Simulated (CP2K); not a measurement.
# r2SCAN/aug-cc-pVDZ run of SiH3Cl (chlorosilane)

Aim: the energy change on altering one bond length of SiH3Cl (chlorosilane) at r2SCAN/aug-cc-pVDZ, from 2 runs. 

The results are computed with CP2K 2026.2.

4 further runs of the same task are left out: 3 that didn't finish, 1 set aside as unsound or not needed.

**Experimental background.**

From NIST CCCBDB, for the gas: dipole moment 1.31 D.

How close the calculation comes is told below.

## (1) The structure to begin with

SiH3Cl: 5 atoms, total charge 0, spin state singlet. SMILES: `[SiH3]Cl`. The shape is that of a PBE0-D4/def2-TZVP optimisation.

Bond lengths: Si1–Cl2 2.054 Å, Si1–H3 1.481 Å, Si1–H4 1.481 Å, Si1–H5 1.481 Å. Angles: Cl2–Si1–H3 108.5°, Cl2–Si1–H4 108.5°, Cl2–Si1–H5 108.5°, H3–Si1–H4 110.4°, H3–Si1–H5 110.4°, H4–Si1–H5 110.4°.

## (2) The energy at r2SCAN/aug-cc-pVDZ

Input file molecule.xyz:

```xyz
5

Si    -0.112000     0.018600    -0.030900
Cl     1.838300    -0.513500     0.329900
H     -0.950900    -0.488300     1.079100
H     -0.534700    -0.585700    -1.314900
H     -0.190800     1.495400    -0.104700
```

Input file molecule.inp:

```
&GLOBAL
    PROJECT molecule
    RUN_TYPE ENERGY
    PRINT_LEVEL MEDIUM
&END GLOBAL
&FORCE_EVAL
    METHOD Quickstep
    &DFT
        BASIS_SET_FILE_NAME ./aug_cc_pvdz.basis
        POTENTIAL_FILE_NAME POTENTIAL
        &QS
            METHOD GAPW
            EPS_DEFAULT 1.0E-10
        &END QS
        ! real-space grids
        &MGRID
            CUTOFF 280
            REL_CUTOFF 50
            NGRIDS 4
        &END MGRID
        &POISSON
            PERIODIC NONE
            POISSON_SOLVER MULTIPOLE
        &END POISSON
        &SCF
            SCF_GUESS ATOMIC
            EPS_SCF 1.0E-06
            MAX_SCF 40
            &OT
                MINIMIZER DIIS
                PRECONDITIONER FULL_ALL
            &END OT
            &OUTER_SCF
                EPS_SCF 1.0E-06
                MAX_SCF 10
            &END OUTER_SCF
        &END SCF
        ! functional
        &XC
            &XC_FUNCTIONAL
                &MGGA_X_R2SCAN
                &END MGGA_X_R2SCAN
                &MGGA_C_R2SCAN
                &END MGGA_C_R2SCAN
            &END XC_FUNCTIONAL
        &END XC
        ! extra output
        &PRINT
            &MOMENTS
                PERIODIC F
                REFERENCE COM
                MAX_MOMENT 1
            &END MOMENTS
            &MO_CUBES
                NLUMO 5
                NHOMO -1
                WRITE_CUBE F
            &END MO_CUBES
            &LOWDIN ON
            &END LOWDIN
            &HIRSHFELD OFF
            &END HIRSHFELD
        &END PRINT
    &END DFT
    ! atoms, cell and kinds
    &SUBSYS
        ! box in angstrom
        &CELL
            ABC 11.4 10.7 11
            PERIODIC NONE
        &END CELL
        &TOPOLOGY
            COORD_FILE_NAME molecule.xyz
            COORD_FILE_FORMAT XYZ
            &CENTER_COORDINATES
            &END CENTER_COORDINATES
        &END TOPOLOGY
        &KIND Si
            BASIS_SET aug-cc-pVDZ
            POTENTIAL ALL
            LEBEDEV_GRID 194
            RADIAL_GRID 100
        &END KIND
        &KIND Cl
            BASIS_SET aug-cc-pVDZ
            POTENTIAL ALL
            LEBEDEV_GRID 194
            RADIAL_GRID 100
        &END KIND
        &KIND H
            BASIS_SET aug-cc-pVDZ
            POTENTIAL ALL
            LEBEDEV_GRID 194
            RADIAL_GRID 100
        &END KIND
    &END SUBSYS
&END FORCE_EVAL
```

Started as:

```bash
$ OMP_NUM_THREADS=1 cp2k.psmp -i molecule.inp > molecule.out 2>&1
```

Standard output:

```text
CP2K| version string:                                       CP2K version 2026.2
[...]
 GLOBAL| Method name                                                        CP2K
[...]
 GLOBAL| Run type                                                         ENERGY
[...]
 DFT| Spin restricted Kohn-Sham (RKS) calculation                            RKS
 DFT| Multiplicity                                                             1
[...]
 DFT| Charge                                                                   0
[...]
 FUNCTIONAL| MGGA_X_R2SCAN:
[...]
 FUNCTIONAL| MGGA_C_R2SCAN:
[...]
 QS| Method:                                                                GAPW
[...]
 QS| Density cutoff [a.u.]:                                                140.0
[...]
 QS| Relative density cutoff [a.u.]:                                        25.0
[...]
                             - Atoms:                                          5
[...]
                             - Spherical basis functions:                     81
[...]
 Number of electrons:                                                         34
[...]
     1 OT DIIS     0.15E+00    1.9     0.31969167      -734.5994322588 -7.35E+02
[...]
     3 OT DIIS     0.15E+00    2.0     0.00000019      -751.4724296346 -1.17E-09
  *** SCF run converged in     3 steps ***
[...]
  Overlap energy of the core charge distribution:               0.00000011267290
  Self energy of the core charge distribution:               -328.73425551804496
  Core Hamiltonian energy:                                   -426.04837901641019
  Hartree energy:                                              79.60516381337655
  Exchange-correlation energy:                                 -8.65538112977256
[...]
                     Mulliken Population Analysis
 #  Atom  Element  Kind  Atomic population                           Net charge
       1     Si       1         13.896493                              0.103507
       2     Cl       2         17.412299                             -0.412299
       3     H        3          0.897292                              0.102708
       4     H        3          0.897149                              0.102851
       5     H        3          0.896766                              0.103234
 # Total charge                             34.000000                 -0.000000
[...]
  Dipole moment [Debye]
    X= -0.1297990E+01 Y=  0.3587883E+00 Z= -0.2418914E+00  Total=      1.3682168
[...]
 WARNING : did not converge in ot_eigensolver
 number of iterations          299  exceeded maximum
 current gradient / target gradient   1.0016094124421877E-004  /    1.0000000000000001E-005
[...]
 HOMO - LUMO gap [eV] :    7.316237
 ENERGY| Total FORCE_EVAL ( QS ) energy [hartree]           -751.472429634587343
[...]
```

It took 89 s on 1 thread of Arm Neoverse V1, shared host; peak memory 0.77 GiB.

## (3) The distorted shape, same level

Input file run.inp:

```
&FORCE_EVAL
    METHOD QUICKSTEP
    &DFT
        BASIS_SET_FILE_NAME ./aug_cc_pvdz.basis
        POTENTIAL_FILE_NAME POTENTIAL
        &QS
            METHOD GAPW
            EPS_DEFAULT 1.0E-10
        &END QS
        # plane-wave cutoff in Ry
        &MGRID
            CUTOFF 280
            REL_CUTOFF 50
            NGRIDS 4
        &END MGRID
        # isolated system
        &POISSON
            PERIODIC NONE
            POISSON_SOLVER MULTIPOLE
        &END POISSON
        # self-consistent field
        &SCF
            SCF_GUESS ATOMIC
            EPS_SCF 1.0E-07
            MAX_SCF 150
            ADDED_MOS 10
            &DIAGONALIZATION
                ALGORITHM STANDARD
            &END DIAGONALIZATION
            &MIXING
                METHOD PULAY_MIXING
                ALPHA 0.2
                NBUFFER 4
            &END MIXING
        &END SCF
        # exchange and correlation
        &XC
            &XC_FUNCTIONAL
                &MGGA_X_R2SCAN
                &END MGGA_X_R2SCAN
                &MGGA_C_R2SCAN
                &END MGGA_C_R2SCAN
            &END XC_FUNCTIONAL
        &END XC
        # extra output
        &PRINT
            &MOMENTS
                PERIODIC F
                REFERENCE COM
                MAX_MOMENT 1
            &END MOMENTS
            &MO ON
                ENERGIES T
                OCCUPATION_NUMBERS T
                NDIGITS 6
                &EACH
                    QS_SCF 0
                &END EACH
                ADD_LAST NUMERIC
            &END MO
            &LOWDIN ON
            &END LOWDIN
            &HIRSHFELD OFF
            &END HIRSHFELD
        &END PRINT
    &END DFT
    # atoms, cell and kinds
    &SUBSYS
        # box in angstrom
        &CELL
            ABC 11.4 12.5 11
            PERIODIC NONE
        &END CELL
        &COORD
            Si     5.144300     4.927685     5.587000
            Cl     7.094600     4.395585     5.947800
            H      4.305400     4.420785     6.697000
            H      4.721600     4.323385     4.303000
            H      4.970942     8.176615     5.424642
        &END COORD
        &KIND Si
            BASIS_SET aug-cc-pVDZ
            POTENTIAL ALL
            LEBEDEV_GRID 194
            RADIAL_GRID 100
        &END KIND
        &KIND Cl
            BASIS_SET aug-cc-pVDZ
            POTENTIAL ALL
            LEBEDEV_GRID 194
            RADIAL_GRID 100
        &END KIND
        &KIND H
            BASIS_SET aug-cc-pVDZ
            POTENTIAL ALL
            LEBEDEV_GRID 194
            RADIAL_GRID 100
        &END KIND
    &END SUBSYS
&END FORCE_EVAL

&GLOBAL
    PROJECT_NAME run
    RUN_TYPE ENERGY
    PRINT_LEVEL MEDIUM
&END GLOBAL
```

Started as:

```bash
$ OMP_NUM_THREADS=1 cp2k.psmp -i run.inp > run.out 2>&1
```

Standard output:

```text
CP2K| version string:                                       CP2K version 2026.2
[...]
 GLOBAL| Method name                                                        CP2K
[...]
 GLOBAL| Run type                                                         ENERGY
[...]
 GENERATE| WARNING:: No connections detected for Hydrogen - Atom Nr:         5 !
 GENERATE|  Preliminary Number of Bonds generated:                             0
 GENERATE|  Achieved consistency in connectivity generation.
[...]
 DFT| Spin restricted Kohn-Sham (RKS) calculation                            RKS
 DFT| Multiplicity                                                             1
[...]
 DFT| Charge                                                                   0
[...]
 FUNCTIONAL| MGGA_X_R2SCAN:
[...]
 FUNCTIONAL| MGGA_C_R2SCAN:
[...]
 QS| Method:                                                                GAPW
[...]
 QS| Density cutoff [a.u.]:                                                140.0
[...]
 QS| Relative density cutoff [a.u.]:                                        25.0
[...]
                             - Atoms:                                          5
[...]
                             - Spherical basis functions:                     81
[...]
 Number of electrons:                                                         34
[...]
     1 NoMix/Diag. 0.20E+00    2.1     0.97956865      -751.3961969522 -7.51E+02
[...]
    38 Pulay/Diag. 0.20E+00    2.3     0.00000007      -751.3142181965 -5.09E-09
  *** SCF run converged in    38 steps ***
[...]
  Overlap energy of the core charge distribution:               0.00000007735344
  Self energy of the core charge distribution:               -328.73425551804496
  Core Hamiltonian energy:                                   -426.30218543449826
  Hartree energy:                                              79.87206881633706
  Exchange-correlation energy:                                 -8.47576111551266
[...]
                     Mulliken Population Analysis
 #  Atom  Element  Kind  Atomic population                           Net charge
       1     Si       1         13.780454                              0.219546
       2     Cl       2         17.335046                             -0.335046
       3     H        3          0.870250                              0.129750
       4     H        3          0.870150                              0.129850
       5     H        3          1.144100                             -0.144100
 # Total charge                             34.000000                  0.000000
[...]
  Dipole moment [Debye]
    X= -0.6981104E+00 Y= -0.2240379E+01 Z= -0.3086687E-01  Total=      2.3468298
 ENERGY| Total FORCE_EVAL ( QS ) energy [hartree]           -751.314218196455727
[...]
```

It took 85 s on 1 thread of Arm Neoverse V1, shared host; peak memory 1.1 GiB.

## (4) What came out

At r2SCAN/aug-cc-pVDZ:

| quantity | value |
| --- | --- |
| first shape: total energy | -751.47243 Eh |
| first shape: dipole moment | 1.37 D |
| first shape: HOMO energy | -8.00 eV |
| first shape: LUMO energy | -0.68 eV |
| first shape: HOMO–LUMO gap | 7.32 eV |
| distorted shape: total energy | -751.31422 Eh |
| distorted shape: dipole moment | 2.35 D |
| distorted shape: HOMO energy | -6.12 eV |
| distorted shape: LUMO energy | -4.65 eV |
| distorted shape: HOMO–LUMO gap | 1.47 eV |
| energy change with the Si1–H5 bond stretched from 1.481 to 3.258 Å | 4.305 eV |

One bond (distorted shape) is far stretched, which a spin-restricted single reference describes badly; a broken-symmetry solution may lie lower. With the Si1–H5 bond stretched from 1.481 to 3.258 Å the energy rises by 4.31 eV (99 kcal/mol). The first shape isn't relaxed at this level, so the change isn't measured from a minimum. A restricted reference can't describe the breaking bond well at this length. Experiment gives 1.31 D for the dipole moment (NIST CCCBDB), so the computed value is 0.06 D (4 %) too high.
